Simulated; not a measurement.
# H2ClO (doublet): PBE0, B3LYP, wB97M-V over a scan of the distance Cl1–H2 along a hydrogen transfer, cc-pVDZ, part 2 of 3

Gaussian basis; cc-pVDZ, all electrons in the functionals.

**13. B3LYP, 1.318 Å**

Contents of in.yaml:

```yaml
crystal:
  periodic: [false, false, false]
  atoms:
    - {symbol: Cl, position_ang: [-0.839432, 0.017719, 0.000000]}
    - {symbol: H, position_ang: [0.478568, 0.017719, 0.000000]}
    - {symbol: O, position_ang: [1.706568, 0.017719, 0.000000]}
    - {symbol: H, position_ang: [1.958426, -0.922231, 0.000000]}
basis:
  gaussian: {orbitals: cc-pVDZ}
magnetization: {spin_polarized: true, initial_magnetization: 1}
hamiltonian: {xc: {name: B3LYP}}
```

Run with:

```console
dft run in.yaml --threads 1 --pin off --events-out ev --progress --plain --max-ram 2393MiB
```

What it wrote, shortened:

```text
Functional definition: B3LYP
  name "B3LYP"
  cite "Stephens, Devlin, Chabalowski & Frisch, J. Phys. Chem. 98, 11623 (1994) doi:10.1021/j100096a001"
  cite "Becke, Phys. Rev. A 38, 3098 (1988) doi:10.1103/PhysRevA.38.3098"
  cite "Lee, Yang & Parr, Phys. Rev. B 37, 785 (1988) doi:10.1103/PhysRevB.37.785"
  cite "Vosko, Wilk & Nusair, Can. J. Phys. 58, 1200 (1980) doi:10.1139/p80-159"
[...]
414 factors; integrals over basis functions are off by at most 1.4e-3 eV
[...]
mean field -14600.39376200 eV, -536.5545742511 hartree, gradient 1.8e-6 eV, S^2 0.755455; 5 other end points of the search recorded, 0 dependent functions left out
reference -14600.39391081 eV, -536.5545797197 hartree; 14, 13 occupied and 28, 29 virtual orbitals, 414 factors
Total energy: -14600.39391081 eV, -536.5545797197 hartree
```

It took 3.2 s on 1 thread of Arm Neoverse V2, shared host.

From the report: ⟨S²⟩ of the determinant 0.755 (pure doublet: 0.75).

From 1.279 Å: -2.2 kcal/mol.

**14. B3LYP, 1.358 Å**

Contents of in.yaml:

```yaml
crystal:
  periodic: [false, false, false]
  atoms:
    - {symbol: Cl, position_ang: [-0.840187, 0.017719, 0.000000]}
    - {symbol: H, position_ang: [0.517813, 0.017719, 0.000000]}
    - {symbol: O, position_ang: [1.705813, 0.017719, 0.000000]}
    - {symbol: H, position_ang: [1.957672, -0.922231, 0.000000]}
basis:
  gaussian: {orbitals: cc-pVDZ}
magnetization: {spin_polarized: true, initial_magnetization: 1}
hamiltonian: {xc: {name: B3LYP}}
```

Same command.

What it wrote, shortened:

```text
Functional definition: B3LYP
  name "B3LYP"
  cite "Stephens, Devlin, Chabalowski & Frisch, J. Phys. Chem. 98, 11623 (1994) doi:10.1021/j100096a001"
  cite "Becke, Phys. Rev. A 38, 3098 (1988) doi:10.1103/PhysRevA.38.3098"
  cite "Lee, Yang & Parr, Phys. Rev. B 37, 785 (1988) doi:10.1103/PhysRevB.37.785"
  cite "Vosko, Wilk & Nusair, Can. J. Phys. 58, 1200 (1980) doi:10.1139/p80-159"
[...]
411 factors; integrals over basis functions are off by at most 1.6e-3 eV
[...]
mean field -14600.47390487 eV, -536.5575194475 hartree, gradient 2.2e-6 eV, S^2 0.755951; 6 other end points of the search recorded, 0 dependent functions left out
reference -14600.47405374 eV, -536.5575249182 hartree; 14, 13 occupied and 28, 29 virtual orbitals, 411 factors
Total energy: -14600.47405374 eV, -536.5575249182 hartree
```

It took 3.4 s on 1 thread of Arm Neoverse V2, shared host.

From the report: ⟨S²⟩ of the determinant 0.756 (pure doublet: 0.75).

From 1.279 Å: -4.1 kcal/mol.

**15. B3LYP, 1.398 Å**

Contents of in.yaml:

```yaml
crystal:
  periodic: [false, false, false]
  atoms:
    - {symbol: Cl, position_ang: [-0.840941, 0.017719, 0.000000]}
    - {symbol: H, position_ang: [0.557059, 0.017719, 0.000000]}
    - {symbol: O, position_ang: [1.705059, 0.017719, 0.000000]}
    - {symbol: H, position_ang: [1.956918, -0.922231, 0.000000]}
basis:
  gaussian: {orbitals: cc-pVDZ}
magnetization: {spin_polarized: true, initial_magnetization: 1}
hamiltonian: {xc: {name: B3LYP}}
```

Launched as before.

What it wrote, shortened:

```text
Functional definition: B3LYP
  name "B3LYP"
  cite "Stephens, Devlin, Chabalowski & Frisch, J. Phys. Chem. 98, 11623 (1994) doi:10.1021/j100096a001"
  cite "Becke, Phys. Rev. A 38, 3098 (1988) doi:10.1103/PhysRevA.38.3098"
  cite "Lee, Yang & Parr, Phys. Rev. B 37, 785 (1988) doi:10.1103/PhysRevB.37.785"
  cite "Vosko, Wilk & Nusair, Can. J. Phys. 58, 1200 (1980) doi:10.1139/p80-159"
[...]
411 factors; integrals over basis functions are off by at most 1.6e-3 eV
[...]
mean field -14600.54443894 eV, -536.5601115264 hartree, gradient 2.4e-6 eV, S^2 0.756177; 5 other end points of the search recorded, 0 dependent functions left out
reference -14600.54458793 eV, -536.5601170017 hartree; 14, 13 occupied and 28, 29 virtual orbitals, 411 factors
Total energy: -14600.54458793 eV, -536.5601170017 hartree
```

It took 3.2 s on 1 thread of Arm Neoverse V2, shared host.

From the report: ⟨S²⟩ of the determinant 0.756 (pure doublet: 0.75).

From 1.279 Å: -5.7 kcal/mol.

**16. B3LYP, 1.437 Å**

Contents of in.yaml:

```yaml
crystal:
  periodic: [false, false, false]
  atoms:
    - {symbol: Cl, position_ang: [-0.841676, 0.017719, 0.000000]}
    - {symbol: H, position_ang: [0.595324, 0.017719, 0.000000]}
    - {symbol: O, position_ang: [1.704324, 0.017719, 0.000000]}
    - {symbol: H, position_ang: [1.956183, -0.922231, 0.000000]}
basis:
  gaussian: {orbitals: cc-pVDZ}
magnetization: {spin_polarized: true, initial_magnetization: 1}
hamiltonian: {xc: {name: B3LYP}}
```

The command is unchanged.

What it wrote, shortened:

```text
Functional definition: B3LYP
  name "B3LYP"
  cite "Stephens, Devlin, Chabalowski & Frisch, J. Phys. Chem. 98, 11623 (1994) doi:10.1021/j100096a001"
  cite "Becke, Phys. Rev. A 38, 3098 (1988) doi:10.1103/PhysRevA.38.3098"
  cite "Lee, Yang & Parr, Phys. Rev. B 37, 785 (1988) doi:10.1103/PhysRevB.37.785"
  cite "Vosko, Wilk & Nusair, Can. J. Phys. 58, 1200 (1980) doi:10.1139/p80-159"
[...]
411 factors; integrals over basis functions are off by at most 1.6e-3 eV
[...]
mean field -14600.60691536 eV, -536.5624074928 hartree, gradient 5.7e-6 eV, S^2 0.756077; 5 other end points of the search recorded, 0 dependent functions left out
reference -14600.60706455 eV, -536.5624129752 hartree; 14, 13 occupied and 28, 29 virtual orbitals, 411 factors
Total energy: -14600.60706455 eV, -536.5624129752 hartree
```

Wall time 3.2 s (1 thread of Arm Neoverse V2, shared host).

From the report: ⟨S²⟩ of the determinant 0.756 (pure doublet: 0.75).

From 1.279 Å: -7.1 kcal/mol.

**17. B3LYP, 1.477 Å**

Contents of in.yaml:

```yaml
crystal:
  periodic: [false, false, false]
  atoms:
    - {symbol: Cl, position_ang: [-0.842430, 0.017719, 0.000000]}
    - {symbol: H, position_ang: [0.634570, 0.017719, 0.000000]}
    - {symbol: O, position_ang: [1.703570, 0.017719, 0.000000]}
    - {symbol: H, position_ang: [1.955429, -0.922231, 0.000000]}
basis:
  gaussian: {orbitals: cc-pVDZ}
magnetization: {spin_polarized: true, initial_magnetization: 1}
hamiltonian: {xc: {name: B3LYP}}
```

Launched as before.

What it wrote, shortened:

```text
Functional definition: B3LYP
  name "B3LYP"
  cite "Stephens, Devlin, Chabalowski & Frisch, J. Phys. Chem. 98, 11623 (1994) doi:10.1021/j100096a001"
  cite "Becke, Phys. Rev. A 38, 3098 (1988) doi:10.1103/PhysRevA.38.3098"
  cite "Lee, Yang & Parr, Phys. Rev. B 37, 785 (1988) doi:10.1103/PhysRevB.37.785"
  cite "Vosko, Wilk & Nusair, Can. J. Phys. 58, 1200 (1980) doi:10.1139/p80-159"
[...]
411 factors; integrals over basis functions are off by at most 1.6e-3 eV
[...]
mean field -14600.66227386 eV, -536.5644418799 hartree, gradient 3.0e-6 eV, S^2 0.755669; 5 other end points of the search recorded, 0 dependent functions left out
reference -14600.66242331 eV, -536.5644473722 hartree; 14, 13 occupied and 28, 29 virtual orbitals, 411 factors
Total energy: -14600.66242331 eV, -536.5644473722 hartree
```

Wall time 3.2 s (1 thread of Arm Neoverse V2, shared host).

From the report: ⟨S²⟩ of the determinant 0.756 (pure doublet: 0.75).

From 1.279 Å: -8.4 kcal/mol.

**18. B3LYP, 1.516 Å**

Contents of in.yaml:

```yaml
crystal:
  periodic: [false, false, false]
  atoms:
    - {symbol: Cl, position_ang: [-0.843165, 0.017719, 0.000000]}
    - {symbol: H, position_ang: [0.672835, 0.017719, 0.000000]}
    - {symbol: O, position_ang: [1.702835, 0.017719, 0.000000]}
    - {symbol: H, position_ang: [1.954694, -0.922231, 0.000000]}
basis:
  gaussian: {orbitals: cc-pVDZ}
magnetization: {spin_polarized: true, initial_magnetization: 1}
hamiltonian: {xc: {name: B3LYP}}
```

Launched as before.

What it wrote, shortened:

```text
Functional definition: B3LYP
  name "B3LYP"
  cite "Stephens, Devlin, Chabalowski & Frisch, J. Phys. Chem. 98, 11623 (1994) doi:10.1021/j100096a001"
  cite "Becke, Phys. Rev. A 38, 3098 (1988) doi:10.1103/PhysRevA.38.3098"
  cite "Lee, Yang & Parr, Phys. Rev. B 37, 785 (1988) doi:10.1103/PhysRevB.37.785"
  cite "Vosko, Wilk & Nusair, Can. J. Phys. 58, 1200 (1980) doi:10.1139/p80-159"
[...]
410 factors; integrals over basis functions are off by at most 1.5e-3 eV
[...]
mean field -14600.70026855 eV, -536.5658381591 hartree, gradient 3.5e-6 eV, S^2 0.755073; 5 other end points of the search recorded, 0 dependent functions left out
reference -14600.70041833 eV, -536.5658436633 hartree; 14, 13 occupied and 28, 29 virtual orbitals, 410 factors
Total energy: -14600.70041833 eV, -536.5658436633 hartree
```

Wall time 3.2 s (1 thread of Arm Neoverse V2, shared host).

From the report: ⟨S²⟩ of the determinant 0.755 (pure doublet: 0.75).

From 1.279 Å: -9.3 kcal/mol.

**19. B3LYP, 1.556 Å**

Contents of in.yaml:

```yaml
crystal:
  periodic: [false, false, false]
  atoms:
    - {symbol: Cl, position_ang: [-0.843919, 0.017719, 0.000000]}
    - {symbol: H, position_ang: [0.712081, 0.017719, 0.000000]}
    - {symbol: O, position_ang: [1.702081, 0.017719, 0.000000]}
    - {symbol: H, position_ang: [1.953940, -0.922231, 0.000000]}
basis:
  gaussian: {orbitals: cc-pVDZ}
magnetization: {spin_polarized: true, initial_magnetization: 1}
hamiltonian: {xc: {name: B3LYP}}
```

Same command.

What it wrote, shortened:

```text
Functional definition: B3LYP
  name "B3LYP"
  cite "Stephens, Devlin, Chabalowski & Frisch, J. Phys. Chem. 98, 11623 (1994) doi:10.1021/j100096a001"
  cite "Becke, Phys. Rev. A 38, 3098 (1988) doi:10.1103/PhysRevA.38.3098"
  cite "Lee, Yang & Parr, Phys. Rev. B 37, 785 (1988) doi:10.1103/PhysRevB.37.785"
  cite "Vosko, Wilk & Nusair, Can. J. Phys. 58, 1200 (1980) doi:10.1139/p80-159"
[...]
410 factors; integrals over basis functions are off by at most 1.4e-3 eV
[...]
mean field -14600.70962665 eV, -536.5661820631 hartree, gradient 4.9e-6 eV, S^2 0.754384; 5 other end points of the search recorded, 0 dependent functions left out
reference -14600.70977680 eV, -536.5661875809 hartree; 14, 13 occupied and 28, 29 virtual orbitals, 410 factors
Total energy: -14600.70977680 eV, -536.5661875809 hartree
```

Wall time 3.3 s (1 thread of Arm Neoverse V2, shared host).

From the report: ⟨S²⟩ of the determinant 0.754 (pure doublet: 0.75).

From 1.279 Å: -9.5 kcal/mol.

**20. wB97M-V, 1.189 Å**

Contents of in.yaml:

```yaml
crystal:
  periodic: [false, false, false]
  atoms:
    - {symbol: Cl, position_ang: [-0.837001, 0.017719, 0.000000]}
    - {symbol: H, position_ang: [0.351999, 0.017719, 0.000000]}
    - {symbol: O, position_ang: [1.708999, 0.017719, 0.000000]}
    - {symbol: H, position_ang: [1.960858, -0.922231, 0.000000]}
basis:
  gaussian: {orbitals: cc-pVDZ}
magnetization: {spin_polarized: true, initial_magnetization: 1}
hamiltonian: {xc: {name: wB97M-V}}
output: {forces: true, orbitals: {seedname: orbitals}}
```

Launched as before.

What it wrote:

```text
Functional definition: wB97M-V
  name "wB97M-V"
  cite "Mardirossian & Head-Gordon, J. Chem. Phys. 144, 214110 (2016) doi:10.1063/1.4952647"
  cite "Becke, J. Chem. Phys. 107, 8554 (1997) doi:10.1063/1.475007"
  cite "Vydrov & Van Voorhis, J. Chem. Phys. 133, 244103 (2010) doi:10.1063/1.3521275"
  # Of w^i u^j: cxij and so on, Table III.
  parameter omega = 0.3/bohr
  parameter cx = 0.15
  parameter cx01 = 1.007
  parameter cx10 = 0.259
  parameter css00 = 0.443
  parameter css04 = -1.437
  parameter css10 = -4.535
  parameter css20 = -3.390
  parameter css43 = 4.278
  parameter cos00 = 1.000
  parameter cos10 = 1.358
  parameter cos20 = 2.924
  parameter cos21 = -8.812
  parameter cos60 = -1.390
  parameter cos61 = 9.142
  parameter b = 6.0
  parameter c = 0.01
  gx(w, u) = 1 - cx + cx01*u + cx10*w
  gss(w, u) = css00 + css04*u^4 + css10*w + css20*w^2 + css43*w^4*u^3
  gos(w, u) = cos00 + cos10*w + (cos20 + cos21*u)*w^2 + (cos60 + cos61*u)*w^6
  exchange = spin_sum(e_x_unif_sr(omega)*gx(b97_w, b97_u_x)) + cx*exact_x_sr(omega) + exact_x_lr(omega)
  correlation = spin_sum(e_c_pw_mod_same_spin*gss(b97_w, b97_u_same))
      + integral(e_c_pw_mod_opposite_spin*gos(b97_w_opposite, b97_u_opposite)) + vv10(b, c)
410 factors; integrals over basis functions are off by at most 1.5e-3 eV
106 factors; integrals over basis functions are off by at most 1.8e-5 eV
mean field evaluation 1: about -14596.0161 eV, gradient 2.0e1 eV
mean field evaluation 2: about -14596.4552 eV, gradient 2.0e1 eV
mean field evaluation 4: about -14597.8590 eV, gradient 1.0e0 eV
mean field evaluation 8: about -14597.9379 eV, gradient 8.1e-2 eV
mean field evaluation 16: about -14597.9383 eV, gradient 2.4e-3 eV
mean field evaluation 32: about -14597.8157 eV, gradient 3.5e0 eV
mean field -14597.93832307 eV, -536.4643385347 hartree, gradient 4.5e-6 eV, S^2 0.753531; 1 other end points of the search recorded, 0 dependent functions left out
the calculation of the forces begins
reference -14597.93834492 eV, -536.4643393378 hartree; 14, 13 occupied and 28, 29 virtual orbitals, 410 factors
Total energy: -14597.93834492 eV, -536.4643393378 hartree
Atom 0 at    -0.837001     0.017719     0.000000 Å, force    -6.588317    -0.217874    -0.000000 eV/Å
Atom 1 at     0.351999     0.017719     0.000000 Å, force     4.964260     0.426555     0.000000 eV/Å
Atom 2 at     1.708999     0.017719     0.000000 Å, force     1.504593     0.141351    -0.000000 eV/Å
Atom 3 at     1.960858    -0.922231     0.000000 Å, force     0.119464    -0.350033     0.000000 eV/Å
Dipole moment:     0.383550    -0.323810    -0.000000 e Å
```

Wall time 8.5 s (1 thread of Arm Neoverse V2, shared host).

From the report: ⟨S²⟩ of the determinant 0.754 (pure doublet: 0.75).

**21. wB97M-V, 1.279 Å**

Contents of in.yaml:

```yaml
crystal:
  periodic: [false, false, false]
  atoms:
    - {symbol: Cl, position_ang: [-0.838694, 0.017719, 0.000000]}
    - {symbol: H, position_ang: [0.440106, 0.017719, 0.000000]}
    - {symbol: O, position_ang: [1.707306, 0.017719, 0.000000]}
    - {symbol: H, position_ang: [1.959165, -0.922231, 0.000000]}
basis:
  gaussian: {orbitals: cc-pVDZ}
magnetization: {spin_polarized: true, initial_magnetization: 1}
hamiltonian: {xc: {name: wB97M-V}}
output: {forces: true, orbitals: {seedname: orbitals}}
```

Launched as before.

What it wrote:

```text
Functional definition: wB97M-V
  name "wB97M-V"
  cite "Mardirossian & Head-Gordon, J. Chem. Phys. 144, 214110 (2016) doi:10.1063/1.4952647"
  cite "Becke, J. Chem. Phys. 107, 8554 (1997) doi:10.1063/1.475007"
  cite "Vydrov & Van Voorhis, J. Chem. Phys. 133, 244103 (2010) doi:10.1063/1.3521275"
  # Of w^i u^j: cxij and so on, Table III.
  parameter omega = 0.3/bohr
  parameter cx = 0.15
  parameter cx01 = 1.007
  parameter cx10 = 0.259
  parameter css00 = 0.443
  parameter css04 = -1.437
  parameter css10 = -4.535
  parameter css20 = -3.390
  parameter css43 = 4.278
  parameter cos00 = 1.000
  parameter cos10 = 1.358
  parameter cos20 = 2.924
  parameter cos21 = -8.812
  parameter cos60 = -1.390
  parameter cos61 = 9.142
  parameter b = 6.0
  parameter c = 0.01
  gx(w, u) = 1 - cx + cx01*u + cx10*w
  gss(w, u) = css00 + css04*u^4 + css10*w + css20*w^2 + css43*w^4*u^3
  gos(w, u) = cos00 + cos10*w + (cos20 + cos21*u)*w^2 + (cos60 + cos61*u)*w^6
  exchange = spin_sum(e_x_unif_sr(omega)*gx(b97_w, b97_u_x)) + cx*exact_x_sr(omega) + exact_x_lr(omega)
  correlation = spin_sum(e_c_pw_mod_same_spin*gss(b97_w, b97_u_same))
      + integral(e_c_pw_mod_opposite_spin*gos(b97_w_opposite, b97_u_opposite)) + vv10(b, c)
412 factors; integrals over basis functions are off by at most 1.4e-3 eV
106 factors; integrals over basis functions are off by at most 2.0e-5 eV
mean field evaluation 1: about -14596.1885 eV, gradient 2.1e1 eV
mean field evaluation 2: about -14596.3252 eV, gradient 2.3e1 eV
mean field evaluation 4: about -14598.1573 eV, gradient 1.2e0 eV
mean field evaluation 8: about -14598.2419 eV, gradient 1.2e-1 eV
mean field evaluation 16: about -14598.2434 eV, gradient 3.9e-3 eV
mean field evaluation 32: about -14598.1752 eV, gradient 4.1e-1 eV
mean field -14598.24339977 eV, -536.4755498967 hartree, gradient 2.6e-6 eV, S^2 0.755293; 1 other end points of the search recorded, 0 dependent functions left out
the calculation of the forces begins
reference -14598.24342165 eV, -536.4755507010 hartree; 14, 13 occupied and 28, 29 virtual orbitals, 412 factors
Total energy: -14598.24342165 eV, -536.4755507010 hartree
Atom 0 at    -0.838694     0.017719     0.000000 Å, force    -3.425751    -0.232092    -0.000000 eV/Å
Atom 1 at     0.440106     0.017719     0.000000 Å, force     2.243010     0.440346     0.000000 eV/Å
Atom 2 at     1.707306     0.017719     0.000000 Å, force     1.134733     0.101532    -0.000000 eV/Å
Atom 3 at     1.959165    -0.922231     0.000000 Å, force     0.048007    -0.309787     0.000000 eV/Å
Dipole moment:     0.361238    -0.323005     0.000000 e Å
```

Wall time 9 s (1 thread of Arm Neoverse V2, shared host).

From the report: ⟨S²⟩ of the determinant 0.755 (pure doublet: 0.75).

**22. wB97M-V, 1.318 Å**

Contents of in.yaml:

```yaml
crystal:
  periodic: [false, false, false]
  atoms:
    - {symbol: Cl, position_ang: [-0.839432, 0.017719, 0.000000]}
    - {symbol: H, position_ang: [0.478568, 0.017719, 0.000000]}
    - {symbol: O, position_ang: [1.706568, 0.017719, 0.000000]}
    - {symbol: H, position_ang: [1.958426, -0.922231, 0.000000]}
basis:
  gaussian: {orbitals: cc-pVDZ}
magnetization: {spin_polarized: true, initial_magnetization: 1}
hamiltonian: {xc: {name: wB97M-V}}
output: {orbitals: {seedname: orbitals}}
```

The command is unchanged.

What it wrote, shortened:

```text
Functional definition: wB97M-V
  name "wB97M-V"
  cite "Mardirossian & Head-Gordon, J. Chem. Phys. 144, 214110 (2016) doi:10.1063/1.4952647"
  cite "Becke, J. Chem. Phys. 107, 8554 (1997) doi:10.1063/1.475007"
  cite "Vydrov & Van Voorhis, J. Chem. Phys. 133, 244103 (2010) doi:10.1063/1.3521275"
  # Of w^i u^j: cxij and so on, Table III.
[...]
  gx(w, u) = 1 - cx + cx01*u + cx10*w
[...]
414 factors; integrals over basis functions are off by at most 1.4e-3 eV
106 factors; integrals over basis functions are off by at most 2.1e-5 eV
[...]
mean field -14598.32042482 eV, -536.4783805153 hartree, gradient 4.2e-6 eV, S^2 0.756195; 1 other end points of the search recorded, 0 dependent functions left out
reference -14598.32044673 eV, -536.4783813202 hartree; 14, 13 occupied and 28, 29 virtual orbitals, 414 factors
Total energy: -14598.32044673 eV, -536.4783813202 hartree
```

It took 8 s on 1 thread of Arm Neoverse V2, shared host.

From the report: ⟨S²⟩ of the determinant 0.756 (pure doublet: 0.75).

From 1.279 Å: -1.8 kcal/mol.

**23. wB97M-V, 1.358 Å**

Contents of in.yaml:

```yaml
crystal:
  periodic: [false, false, false]
  atoms:
    - {symbol: Cl, position_ang: [-0.840187, 0.017719, 0.000000]}
    - {symbol: H, position_ang: [0.517813, 0.017719, 0.000000]}
    - {symbol: O, position_ang: [1.705813, 0.017719, 0.000000]}
    - {symbol: H, position_ang: [1.957672, -0.922231, 0.000000]}
basis:
  gaussian: {orbitals: cc-pVDZ}
magnetization: {spin_polarized: true, initial_magnetization: 1}
hamiltonian: {xc: {name: wB97M-V}}
output: {forces: true, orbitals: {seedname: orbitals}}
```

Same command.

What it wrote:

```text
Functional definition: wB97M-V
  name "wB97M-V"
  cite "Mardirossian & Head-Gordon, J. Chem. Phys. 144, 214110 (2016) doi:10.1063/1.4952647"
  cite "Becke, J. Chem. Phys. 107, 8554 (1997) doi:10.1063/1.475007"
  cite "Vydrov & Van Voorhis, J. Chem. Phys. 133, 244103 (2010) doi:10.1063/1.3521275"
  # Of w^i u^j: cxij and so on, Table III.
  parameter omega = 0.3/bohr
  parameter cx = 0.15
  parameter cx01 = 1.007
  parameter cx10 = 0.259
  parameter css00 = 0.443
  parameter css04 = -1.437
  parameter css10 = -4.535
  parameter css20 = -3.390
  parameter css43 = 4.278
  parameter cos00 = 1.000
  parameter cos10 = 1.358
  parameter cos20 = 2.924
  parameter cos21 = -8.812
  parameter cos60 = -1.390
  parameter cos61 = 9.142
  parameter b = 6.0
  parameter c = 0.01
  gx(w, u) = 1 - cx + cx01*u + cx10*w
  gss(w, u) = css00 + css04*u^4 + css10*w + css20*w^2 + css43*w^4*u^3
  gos(w, u) = cos00 + cos10*w + (cos20 + cos21*u)*w^2 + (cos60 + cos61*u)*w^6
  exchange = spin_sum(e_x_unif_sr(omega)*gx(b97_w, b97_u_x)) + cx*exact_x_sr(omega) + exact_x_lr(omega)
  correlation = spin_sum(e_c_pw_mod_same_spin*gss(b97_w, b97_u_same))
      + integral(e_c_pw_mod_opposite_spin*gos(b97_w_opposite, b97_u_opposite)) + vv10(b, c)
411 factors; integrals over basis functions are off by at most 1.6e-3 eV
106 factors; integrals over basis functions are off by at most 2.2e-5 eV
mean field evaluation 1: about -14596.2359 eV, gradient 2.2e1 eV
mean field evaluation 2: about -14596.0671 eV, gradient 2.5e1 eV
mean field evaluation 4: about -14598.2978 eV, gradient 1.1e0 eV
mean field evaluation 8: about -14598.3809 eV, gradient 1.8e-1 eV
mean field evaluation 16: about -14598.3853 eV, gradient 5.1e-3 eV
mean field evaluation 32: about -14598.2955 eV, gradient 5.6e-1 eV
mean field -14598.38525525 eV, -536.4807629897 hartree, gradient 7.2e-7 eV, S^2 0.756968; 3 other end points of the search recorded, 0 dependent functions left out
the calculation of the forces begins
reference -14598.38527718 eV, -536.4807637953 hartree; 14, 13 occupied and 28, 29 virtual orbitals, 411 factors
Total energy: -14598.38527718 eV, -536.4807637953 hartree
Atom 0 at    -0.840187     0.017719     0.000000 Å, force    -2.141087    -0.235216    -0.000000 eV/Å
Atom 1 at     0.517813     0.017719     0.000000 Å, force     1.538886     0.424393    -0.000000 eV/Å
Atom 2 at     1.705813     0.017719     0.000000 Å, force     0.638276     0.052122    -0.000000 eV/Å
Atom 3 at     1.957672    -0.922231     0.000000 Å, force    -0.036075    -0.241298     0.000000 eV/Å
Dipole moment:     0.302431    -0.321570    -0.000000 e Å
```

Run time: 12 s. Hardware: 1 thread of Arm Neoverse V2, shared host.

From the report: ⟨S²⟩ of the determinant 0.757 (pure doublet: 0.75).

From 1.279 Å: -3.3 kcal/mol.

(Continued in part 3 of 3.)
